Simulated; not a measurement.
## ScCuO2, first-principles data

ScCuO2:
```yaml
crystal:
  lattice:
    - [1.60785, 0.92829, 5.67738]
    - [-1.60785, 0.92829, 5.67738]
    - [0.00000, -1.85658, 5.67738]
  atoms:
    - { symbol: Sc, position: [0.50000, 0.50000, 0.50000] }
    - { symbol: Cu, position: [0.00000, 0.00000, 0.00000] }
    - { symbol: O, position: [0.89304, 0.89304, 0.89304] }
    - { symbol: O, position: [0.10696, 0.10696, 0.10696] }
```

Space group R-3m (No. 166); conventional cell a = b = 3.216 Å, c = 17.032 Å, α = β = 90.00°, γ = 120.00°.

Method: r²SCAN in a plane-wave PAW code. Geometry: relaxed at this level of theory. Other levels are named where they apply.

**Cell and energy**

```
Property                                                      Result
-----------------------------------------------------  -------------
Volume per atom                                             12.71 Å³
Density                                                   4.59 g/cm³
Formation energy from the elements (no fitted shifts)  -2.58 eV/atom
```

**Electronic structure**

```
Quantity                                                     Result
----------------------------  -------------------------------------
Band gap                                           2.47 eV (direct)
Valence-band maximum                                           at L
Conduction-band minimum                 at L (3 equivalent valleys)
Electron effective mass       0.35, 0.97, 2.0 mₑ (principal values)
HSE06 gap on the r²SCAN cell                                3.64 eV
```

**Mechanics**

```
Property                              Value
----------------------------------  -------
Bulk modulus (Birch–Murnaghan fit)  143 GPa
Pressure derivative B′                  3.9
```

**Charges**

```
Item                                   Value
-------------  -----------------------------
Bader charges  Sc +2.09, Cu +0.58, O -1.34 e
```

Measured values beside these (the calculation is for a static lattice, so differences also hold thermal and zero-point effects unless the basis says static lattice):

| quantity | measured | r²SCAN | basis and source |
|---|---|---|---|
| gap (eV) | 3.93 | 2.47; HSE06 3.64 | optical gap; temperature not stated; as given in Xiaoming Wang, Weiwei Meng, Yanfa Yan, Journal of Applied Physics (2017), arXiv:1706.03877 |

The first step of the workflow began from a Materials Project structure, measured or hypothetical; the Crystallography Open Database files this formula in space group No. 166, but the cells were not matched. Its standing as an ambient phase is unchecked. Symmetry was held in the r²SCAN relaxation; its stability against distortions is not shown here. The run is not spin-polarised. No Hubbard U is applied. The references are the lowest solids computed at this level, not always the standard phases (solids in place of the gases).

Potentials: the later of the program's two PAW sets.
